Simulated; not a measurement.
# Al₂H (doublet): correlated methods under varied settings at angle Al2–Al1–H3 = 143.7°, part 2 of 2

Gaussian basis; the settings change from run to run. The steps go on from the part before.

### Step 4. BCCD on ROHF/cc-pVDZ

in.yaml

```yaml
crystal:
  periodic: [false, false, false]
  atoms:
    - {symbol: Al, position_ang: [-0.446094, 0.000000, 0.335027]}
    - {symbol: Al, position_ang: [0.387788, 0.000000, -2.208718]}
    - {symbol: H, position_ang: [0.058306, 0.000000, 1.873691]}
basis:
  gaussian: {orbitals: cc-pVDZ}
magnetization: {spin_polarized: false, initial_magnetization: 1}
correlation: {method: bccd, electrons: valence}
accuracy: high
```

Run with:

```console
$ dft run in.yaml --threads 1 --pin off --events-out ev --progress --plain --max-ram 2502MiB
```

What it wrote:

```text
Functional definition: HF
  name "HF"
  cite "Fock, Z. Phys. 61, 126 (1930) doi:10.1007/BF01340294"
  parent pbe
  exchange = exact_x
  correlation = 0
815 factors; integrals over basis functions are off by at most 3.2e-9 eV
mean field evaluation 1: about -13178.9310 eV, gradient 7.3e0 eV
mean field evaluation 2: about -13178.9326 eV, gradient 7.3e0 eV
mean field evaluation 4: about -13179.5037 eV, gradient 9.5e-1 eV
mean field evaluation 8: about -13179.5216 eV, gradient 2.1e-2 eV
mean field evaluation 16: about -13179.5281 eV, gradient 1.4e-1 eV
mean field evaluation 32: about -13179.5975 eV, gradient 1.8e-8 eV
mean field evaluation 64: about -13179.5217 eV, gradient 2.9e-8 eV
mean field evaluation 96: about -13179.5975 eV, gradient 1.4e-8 eV
mean field evaluation 128: about -13177.4324 eV, gradient 3.0e-1 eV
mean field evaluation 160: about -13177.1162 eV, gradient 1.4e-4 eV
mean field evaluation 192: about -13177.9416 eV, gradient 1.3e-2 eV
mean field evaluation 224: about -13177.7641 eV, gradient 6.3e0 eV
mean field evaluation 256: about -13177.9508 eV, gradient 4.7e-1 eV
mean field evaluation 288: about -13177.4312 eV, gradient 1.2e-1 eV
mean field -13179.59746187 eV, -484.3412732718 hartree, gradient 1.4e-8 eV, S^2 0.750000; 13 other end points of the search recorded, 0 dependent functions left out
mean field evaluation 320: about -13179.5794 eV, gradient 2.3e-1 eV
mean field evaluation 352: about -13179.8500 eV, gradient 1.9e-1 eV
mean field evaluation 384: about -13179.5228 eV, gradient 3.3e0 eV
mean field evaluation 416: about -13179.6521 eV, gradient 6.7e-2 eV
mean field evaluation 448: about -13179.8513 eV, gradient 1.2e-1 eV
determinant -13179.59746187 eV, -484.3412732718 hartree, with singles and doubles -13183.19313341 eV, -484.4734117635 hartree
determinant -13179.52165433 eV, -484.3384873960 hartree, with singles and doubles -13183.14991740 eV, -484.4718236045 hartree
determinant -13177.94160174 eV, -484.2804215342 hartree, with singles and doubles -13181.75537245 eV, -484.4205750227 hartree
determinant -13177.49597193 eV, -484.2640449410 hartree, with singles and doubles -13181.40388174 eV, -484.4076579774 hartree
determinant -13177.43445817 eV, -484.2617843519 hartree, with singles and doubles -13181.29491510 eV, -484.4036535273 hartree
determinant -13177.11622412 eV, -484.2500894664 hartree, with singles and doubles -13181.05896946 eV, -484.3949826849 hartree
determinant -13179.59746187 eV, -484.3412732718 hartree, with singles and doubles -13183.19467148 eV, -484.4734682867 hartree
determinant -13179.52165433 eV, -484.3384873960 hartree, with singles and doubles -13183.14949993 eV, -484.4718082626 hartree
10 core orbitals not correlated: weight in the atoms' cores, before any rotation towards them, 1.000 or more for the frozen orbitals, at most 0.000 for the correlated occupied ones
reference -13179.59746187 eV, -484.3412732718 hartree; 4, 3 occupied and 27, 28 virtual orbitals, 815 factors
second order -2.60275232 eV of doubles, -0.05201593 eV of singles
cycle   1  -3.60405264 eV  change   -6.8e-3 eV  update   1.0e-2
cycle   2  -3.59863832 eV  change    5.4e-3 eV  update   4.1e-3
cycle   3  -3.59572670 eV  change    2.9e-3 eV  update   2.4e-3
cycle   4  -3.59579004 eV  change   -6.3e-5 eV  update   1.4e-3
cycle   5  -3.59599133 eV  change   -2.0e-4 eV  update   8.1e-4
cycle   6  -3.59590977 eV  change    8.2e-5 eV  update   4.6e-4
cycle   7  -3.59582190 eV  change    8.8e-5 eV  update   2.6e-4
cycle   8  -3.59580209 eV  change    2.0e-5 eV  update   1.5e-4
cycle   9  -3.59578887 eV  change    1.3e-5 eV  update   9.4e-5
cycle  10  -3.59578128 eV  change    7.6e-6 eV  update   5.7e-5
cycle  11  -3.59578288 eV  change   -1.6e-6 eV  update   3.2e-5
cycle  12  -3.59579047 eV  change   -7.6e-6 eV  update   1.7e-5
cycle  13  -3.59579487 eV  change   -4.4e-6 eV  update   8.3e-6
cycle  14  -3.59579546 eV  change   -5.9e-7 eV  update   3.6e-6
cycle  15  -3.59579561 eV  change   -1.5e-7 eV  update   1.7e-6
cycle  16  -3.59579571 eV  change   -1.1e-7 eV  update   9.6e-7
cycle  17  -3.59579585 eV  change   -1.4e-7 eV  update   5.9e-7
cycle  18  -3.59579596 eV  change   -1.1e-7 eV  update   3.7e-7
cycle  19  -3.59579600 eV  change   -4.1e-8 eV  update   2.3e-7
cycle  20  -3.59579606 eV  change   -5.3e-8 eV  update   1.3e-7
cycle  21  -3.59579605 eV  change    6.1e-9 eV  update   6.4e-8
cycle  22  -3.59579606 eV  change   -1.1e-8 eV  update   5.3e-8
cycle  23  -3.59579610 eV  change   -3.7e-8 eV  update   3.7e-8
cycle  24  -3.59579596 eV  change    1.4e-7 eV  update   1.1e-7
cycle  25  -3.59579594 eV  change    1.9e-8 eV  update   5.4e-8
cycle  26  -3.59579593 eV  change    7.5e-9 eV  update   3.0e-8
cycle  27  -3.59579593 eV  change   -3.6e-9 eV  update   1.9e-8
cycle  28  -3.59579593 eV  change   -2.6e-9 eV  update   9.6e-9
cycle  29  -3.59579594 eV  change  -6.7e-10 eV  update   5.0e-9
cycle  30  -3.59579594 eV  change   2.2e-10 eV  update   2.9e-9
cycle  31  -3.59579593 eV  change    1.7e-9 eV  update   1.8e-9
cycle  32  -3.59579593 eV  change   7.2e-10 eV  update  8.5e-10
cycle  33  -3.59579593 eV  change   2.1e-10 eV  update  4.0e-10
Total energy: -13183.19325781 eV, -484.4734163350 hartree
```

It took 11 s on 1 thread of Intel Xeon Platinum 8259CL at 2.50GHz, shared host.

From the report: correlation -3.5958 eV; largest double amplitude 0.08.

### Step 5. CCSD(T) on UHF/6-31G*

in.yaml

```yaml
crystal:
  periodic: [false, false, false]
  atoms:
    - {symbol: Al, position_ang: [-0.446094, 0.000000, 0.335027]}
    - {symbol: Al, position_ang: [0.387788, 0.000000, -2.208718]}
    - {symbol: H, position_ang: [0.058306, 0.000000, 1.873691]}
basis:
  gaussian: {orbitals: "6-31G*", fitting: {mean_field: def2-universal-jkfit}}
magnetization: {spin_polarized: true, initial_magnetization: 1}
correlation: {method: ccsd_t, electrons: outside_noble_gas}
scf: {lower_state_search: light}
output: {forces: true}
```

Launched as before.

What it wrote:

```text
Functional definition: HF
  name "HF"
  cite "Fock, Z. Phys. 61, 126 (1930) doi:10.1007/BF01340294"
  parent pbe
  exchange = exact_x
  correlation = 0
274 factors; integrals over basis functions are off by at most 9.9e-2 eV
mean field evaluation 1: about -13178.0961 eV, gradient 5.4e0 eV
mean field evaluation 2: about -13178.6007 eV, gradient 2.0e0 eV
mean field evaluation 4: about -13178.6788 eV, gradient 2.6e-1 eV
mean field evaluation 8: about -13178.6785 eV, gradient 1.9e-1 eV
mean field evaluation 16: about -13178.8901 eV, gradient 8.6e-1 eV
mean field evaluation 32: about -13178.6785 eV, gradient 1.9e-1 eV
mean field evaluation 64: about -13178.0961 eV, gradient 5.4e0 eV
mean field evaluation 96: about -13174.5668 eV, gradient 9.2e0 eV
mean field evaluation 128: about -13178.9526 eV, gradient 8.0e-1 eV
mean field evaluation 160: about -13178.8245 eV, gradient 1.5e0 eV
mean field evaluation 192: about -13178.7220 eV, gradient 3.2e-1 eV
mean field evaluation 224: about -13177.5350 eV, gradient 4.1e-1 eV
mean field evaluation 256: about -13178.6726 eV, gradient 2.6e-1 eV
mean field evaluation 288: about -13177.8106 eV, gradient 5.5e-2 eV
mean field evaluation 320: about -13177.6700 eV, gradient 5.8e-1 eV
mean field evaluation 352: about -13177.4148 eV, gradient 2.9e-1 eV
mean field evaluation 384: about -13177.3642 eV, gradient 1.0e-1 eV
mean field evaluation 416: about -13177.4882 eV, gradient 1.6e-1 eV
mean field evaluation 448: about -13176.9124 eV, gradient 4.6e0 eV
mean field evaluation 480: about -13178.9746 eV, gradient 1.6e-4 eV
mean field evaluation 512: about -13176.4086 eV, gradient 2.3e0 eV
mean field evaluation 544: about -13176.6492 eV, gradient 6.7e0 eV
mean field evaluation 576: about -13177.4087 eV, gradient 1.1e0 eV
mean field evaluation 608: about -13176.9408 eV, gradient 1.4e0 eV
mean field evaluation 640: about -13178.7341 eV, gradient 4.2e-1 eV
mean field -13178.97459645 eV, -484.3183833898 hartree, gradient 1.9e-6 eV, S^2 1.061785; 27 other end points of the search recorded, 0 dependent functions left out
determinant -13178.97459645 eV, -484.3183833898 hartree, with singles and doubles -13181.92312661 eV, -484.4267398746 hartree
determinant -13178.97345686 eV, -484.3183415104 hartree, with singles and doubles -13181.93338675 eV, -484.4271169276 hartree
determinant -13178.81937549 eV, -484.3126791248 hartree, with singles and doubles -13181.83352713 eV, -484.4234471545 hartree
determinant -13178.74305033 eV, -484.3098742268 hartree, with singles and doubles -13181.82299853 eV, -484.4230602354 hartree
determinant -13178.68166805 eV, -484.3076184695 hartree, with singles and doubles -13181.88438423 eV, -484.4253161182 hartree
determinant -13177.81536571 eV, -484.2757824457 hartree, with singles and doubles -13180.58020489 eV, -484.3773884115 hartree
determinant -13177.72978717 eV, -484.2726374923 hartree, with singles and doubles -13180.43412235 eV, -484.3720199771 hartree
determinant -13177.48208357 eV, -484.2635345531 hartree, with singles and doubles -13180.10338230 eV, -484.3598655045 hartree
determinant -13177.30801664 eV, -484.2571377114 hartree, with singles and doubles -13180.32638324 eV, -484.3680606380 hartree
determinant -13176.78604615 eV, -484.2379556498 hartree, with singles and doubles -13180.05777895 eV, -484.3581896125 hartree
determinant -13176.41037315 eV, -484.2241499215 hartree, with singles and doubles -13179.27535742 eV, -484.3294361516 hartree
determinant -13176.36498159 eV, -484.2224818126 hartree, with singles and doubles -13179.84631936 eV, -484.3504186158 hartree
determinant -13175.94867588 eV, -484.2071828600 hartree, with singles and doubles -13179.15930401 eV, -484.3251712672 hartree
determinant -13178.97459645 eV, -484.3183833898 hartree, with singles and doubles -13181.93463817 eV, -484.4271629164 hartree
determinant -13178.97345686 eV, -484.3183415104 hartree, with singles and doubles -13181.93694473 eV, -484.4272476812 hartree
determinant -13178.81937549 eV, -484.3126791248 hartree, with singles and doubles -13181.85922411 eV, -484.4243915011 hartree
determinant -13178.74305033 eV, -484.3098742268 hartree, with singles and doubles -13181.85463610 eV, -484.4242228947 hartree
determinant -13178.68166805 eV, -484.3076184695 hartree, with singles and doubles -13181.88657217 eV, -484.4253965236 hartree
10 core orbitals not correlated: weight in the atoms' cores, before any rotation towards them, 1.000 or more for the frozen orbitals, at most 0.000 for the correlated occupied ones
reference -13178.97345686 eV, -484.3183415104 hartree; 4, 3 occupied and 26, 27 virtual orbitals, 274 factors
second order -2.01378923 eV of doubles, -0.00000000 eV of singles
cycle   1  -2.96348547 eV  change    2.4e-6 eV  update   2.4e-6
cycle   2  -2.96348301 eV  change    2.5e-6 eV  update   1.6e-6
cycle   3  -2.96348267 eV  change    3.5e-7 eV  update   7.5e-7
perturbative correction -0.10916145 eV, -0.0040116092 hartree
the calculation of the forces begins
Total energy: -13182.04610097 eV, -484.4312590989 hartree
Atom 0 at    -0.446094     0.000000     0.335027 Å, force    -0.075805    -0.000000    -0.099624 eV/Å
Atom 1 at     0.387788     0.000000    -2.208718 Å, force     0.019844     0.000000    -0.044382 eV/Å
Atom 2 at     0.058306     0.000000     1.873691 Å, force     0.055961    -0.000000     0.144006 eV/Å
Dipole moment:     0.059935     0.000000    -0.026524 e Å
```

Run time: 19 s. Hardware: 1 thread of Intel Xeon Platinum 8259CL at 2.50GHz, shared host.

From the report: ⟨S²⟩ of the determinant 1.017 (pure doublet: 0.75); correlation -3.0726 eV; T1 0.067; largest double amplitude 0.09.

### Step 6. All runs side by side

```
                 level         correlated  functions  energy (eV)   time
   MP2 on ROHF/cc-pVDZ  outside noble gas         41  -13182.2522  4.5 s
CCSD(T) on UHF/cc-pVDZ  outside noble gas         41  -13183.3152   23 s
  BCCD on ROHF/cc-pVDZ            valence         41  -13183.1933   11 s
 CCSD(T) on UHF/6-31G*  outside noble gas         40  -13182.0461   19 s
```

### Step 7. Outcome

What follows sums up all 2 parts.

| quantity | value |
| --- | --- |
| runs | 4 |
| quickest | MP2 on ROHF/cc-pVDZ, 4.5 s |
| slowest | CCSD(T) on UHF/cc-pVDZ, 23 s |

Total energies in different bases, with other cores or another treatment of relativity can't be set against each other. CCSD(T) on UHF/cc-pVDZ took 5 times as long as MP2 on ROHF/cc-pVDZ; the jobs differ in more than the method.
